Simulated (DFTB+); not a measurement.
DFTB+ input (SCC-DFTB): The folder sk holds the Slater-Koster set scc that CP2K ships.

```
Geometry = xyzFormat {
9

C     -0.90662125     0.03356361     0.01032845
O     -0.65976389    -1.22345915     0.01905495
O      0.01796517     0.87372362    -0.00828984
H     -1.92429970     0.42273406     0.01867193
C      1.44997031     0.46407951    -0.02130595
H      1.98517887     1.40495353    -0.03628633
H      1.64490934    -0.10607014     0.88265114
H      1.62376902    -0.12272839    -0.91889202
H     -1.45526222    -1.78686349     0.03359938
}
Driver = GeometryOptimization {
  Optimizer = Rational {}
  MaxSteps = 500
  OutputPrefix = "geo_end"
  Convergence { GradElem = 1e-5 }
}
Hamiltonian = DFTB {
  SCC = Yes
  SCCTolerance = 1e-8
  MaxSCCIterations = 300
  Charge = 1
  SlaterKosterFiles = Type2FileNames {
    Prefix = "sk/"
    Separator = ""
    Suffix = ".spl"
    LowerCaseTypeName = Yes
  }
  MaxAngularMomentum {
    C = "p"
    H = "s"
    O = "p"
  }
  Filling = Fermi { Temperature [K] = 0 }
}
ParserOptions { ParserVersion = 14 }
```

Output:

```
|===============================================================================
|
|  DFTB+ development version
|
|  Copyright (C) 2006 - 2025  DFTB+ developers group
|
|===============================================================================
|
|  When publishing results obtained with DFTB+, please cite the following
|  reference:
|
|    Recent Developments in DFTB+, a Software Package for Efficient Atomistic
|    Quantum Mechanical Simulations, J. Phys. Chem. A 129, 5373−5390 (2025).
|    [https://doi.org/10.1021/acs.jpca.5c01146]
|
|  You should also cite additional publications crediting the parametrization
|  data you use. Please consult the documentation of the SK-files for the
|  references.
|
|===============================================================================

Reading input file 'dftb_in.hsd'
Parser version: 14

--------------------------------------------------------------------------------
Reading SK-files:
./sk/cc.spl
./sk/co.spl
./sk/ch.spl
./sk/oo.spl
./sk/oh.spl
./sk/hh.spl
Done.

Processed input in HSD format written to 'dftb_pin.hsd'

Starting initialization...
--------------------------------------------------------------------------------
WARNING!
-> Dipole printed for a charged system : origin dependent quantity
Mode:                        Geometry optimisation relaxation
Self consistent charges:     Yes
SCC-tolerance:                 0.100000E-07
Max. scc iterations:                    300
Shell resolved Hubbard:      No
Spin polarisation:           No
Nr. of up electrons:            12.000000
Nr. of down electrons:          12.000000
Periodic boundaries:         No
Electronic solver:           Relatively robust
Mixer:                       Broyden mixer
Mixing parameter:                  0.200000
Nr. of chrg. vec. in memory:            300
Max. SCC-cycles:                        300
Max. nr. of geometry steps:             500
Electronic temperature:              0.100000E-07 H      0.272114E-06 eV
Initial charges:             Set automatically (system chrg:   0.100E+01)
Included shells:             C:  s, p
                             O:  s, p
                             H:  s
[...]

********************************************************************************
 iSCC Total electronic   Diff electronic      SCC error
    5   -0.11949994E+02    0.35527137E-14    0.31568397E-08
********************************************************************************

 Total charge:     1.00000000

 Atomic gross charges (e)
 Atom           Charge
    1       0.50631873
    2      -0.24428065
    3      -0.09279269
    4       0.11244273
    5       0.00359126
    6       0.12636212
    7       0.10627539
    8       0.10627585
    9       0.37580726

Nr. of electrons (up):     24.00000000
Atom populations (up)
 Atom       Population
    1       3.49368127
    2       6.24428065
    3       6.09279269
    4       0.88755727
    5       3.99640874
    6       0.87363788
    7       0.89372461
    8       0.89372415
    9       0.62419274

l-shell populations (up)
 Atom Sh.   l       Population
    1   1   0       1.10658856
    1   2   1       2.38709272
    2   1   0       1.69282951
    2   2   1       4.55145114
    3   1   0       1.68794601
    3   2   1       4.40484669
    4   1   0       0.88755727
    5   1   0       1.25489895
    5   2   1       2.74150979
    6   1   0       0.87363788
    7   1   0       0.89372461
    8   1   0       0.89372415
    9   1   0       0.62419274

Orbital populations (up)
 Atom Sh.   l   m       Population  Label
    1   1   0   0       1.10658856  s
    1   2   1  -1       0.73947000  p_y
    1   2   1   0       0.74587351  p_z
    1   2   1   1       0.90174921  p_x
    2   1   0   0       1.69282951  s
    2   2   1  -1       1.20793293  p_y
    2   2   1   0       1.68542580  p_z
    2   2   1   1       1.65809241  p_x
    3   1   0   0       1.68794601  s
    3   2   1  -1       1.64194646  p_y
    3   2   1   0       1.57651704  p_z
    3   2   1   1       1.18638318  p_x
    4   1   0   0       0.88755727  s
    5   1   0   0       1.25489895  s
    5   2   1  -1       0.99672876  p_y
    5   2   1   0       1.01646994  p_z
    5   2   1   1       0.72831109  p_x
    6   1   0   0       0.87363788  s
    7   1   0   0       0.89372461  s
    8   1   0   0       0.89372415  s
    9   1   0   0       0.62419274  s

Fermi level:                        -0.4302314787 H          -11.7072 eV
Band energy:                       -18.0121834215 H         -490.1364 eV
TS:                                  0.0000000000 H            0.0000 eV
Band free energy (E-TS):           -18.0121834215 H         -490.1364 eV
Extrapolated E(0K):                -18.0121834215 H         -490.1364 eV
Input / Output electrons (q):     24.0000000000     24.0000000000

Energy H0:                         -12.0839467615 H         -328.8209 eV
Energy SCC:                          0.1339525401 H            3.6450 eV
Total Electronic energy:           -11.9499942214 H         -325.1759 eV
Repulsive energy:                    0.2960506081 H            8.0559 eV
Total energy:                      -11.6539436132 H         -317.1199 eV
Extrapolated to 0:                 -11.6539436132 H         -317.1199 eV
Total Mermin free energy:          -11.6539436132 H         -317.1199 eV
Force related energy:              -11.6539436132 H         -317.1199 eV

Non-constrained calculation

SCC converged

Full geometry written in geo_end.{xyz|gen}

Warning: dipole moment is not defined absolutely!
Dipole moment:   -0.85305845   -0.47702294    0.01441745 au
Dipole moment:   -2.16825847   -1.21247147    0.03664550 Debye

Geometry converged
```

The dipole moment of an ion depends on the origin.
